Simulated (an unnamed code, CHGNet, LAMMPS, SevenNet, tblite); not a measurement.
**Cohesive energy of zinc-blende ZnSe: levels of theory against measurement**

Reference value: 2.67 eV/atom (measured, zero-point energy (9/8 kB θD) added and atomic spin-orbit splittings removed, spin-orbit-averaged atoms; as tabulated in Albrecht et al. (1997), arXiv:cond-mat/9706128).

| level (code) | value (eV/atom) | cell (Å³/atom) | error (eV/atom) |
|---|---|---|---|
| Stillinger–Weber CdTeZnSeHgS0.sw (LAMMPS) | 2.69 | 22.77 | +0.02 |
| GFN1-xTB (tblite) | 2.80 | 25.26 | +0.13 |
| GFN2-xTB (tblite) | 2.72 | 25.55 | +0.05 |
| CHGNet 0.3.0 | 2.68 | 23.67 | +0.01 |
| SevenNet-0 | 2.67 | 23.65 | 0.00 |
| LDA (unnamed code) | 3.37 | 21.57 | +0.70 |
| PBE (unnamed code) | 2.58 | 23.55 | -0.09 |
| PBEsol (unnamed code) | 2.97 | 22.35 | +0.30 |
| r²SCAN (unnamed code) | 2.85 | 22.73 | +0.18 |
| HSE06 (unnamed code) | 2.66 | 23.16 | -0.01 |
| PBE0 (unnamed code) | 2.66 | 23.09 | -0.01 |

Leaving aside Stillinger–Weber CdTeZnSeHgS0.sw (doubt noted below), GFN1-xTB (doubt noted below), GFN2-xTB (doubt noted below), CHGNet 0.3.0 (doubt noted below), SevenNet-0 (doubt noted below): Once the reference is moved by up to 0.04 eV/atom (a margin picked here for doubts on the reference and the settings) and values within 0.03 eV/atom count as equal, the nearest can be HSE06 (-0.01 eV/atom), PBE0 (-0.01 eV/atom) or PBE (-0.09 eV/atom). Farthest off among them: LDA (+0.70 eV/atom). Within 0.5 eV/atom: PBE, PBEsol, r²SCAN, HSE06, PBE0.

Stillinger–Weber CdTeZnSeHgS0.sw: the potential file covers more elements than this solid holds. GFN1-xTB, GFN2-xTB: the free atoms are run in the same model without spin, and energies are free energies with Fermi filling at 1000 K, whose entropy term lowers the open-shell Se atom and so the cohesive energy; small errors here can be chance. GFN1-xTB, GFN2-xTB: the method was fitted mainly to molecules. GFN1-xTB, GFN2-xTB: the run uses a supercell at the zone centre in place of a k mesh. CHGNet 0.3.0, SevenNet-0: free atoms can lie outside what these potentials were trained on. CHGNet 0.3.0: the energies of CHGNet 0.3.0 can hold anion corrections fitted to measured formation enthalpies. Each level is taken at its own relaxed cell. Cutoffs and k meshes differ between the levels. The unnamed code's density-functional and Hartree–Fock values are scalar-relativistic unless marked +SOC, with PAW data made under PBE.

Empirical potentials (Stillinger–Weber CdTeZnSeHgS0.sw) are fitted to chosen data: where that held the value shown, agreement is built in, and what lay outside the fit can be far off. Machine-learned potentials (CHGNet 0.3.0, SevenNet-0) are trained on DFT data: a solid inside that data is no test of them.

Differences are worked out from the printed values.

The unnamed code is a quantum-chemistry and plane-wave program.
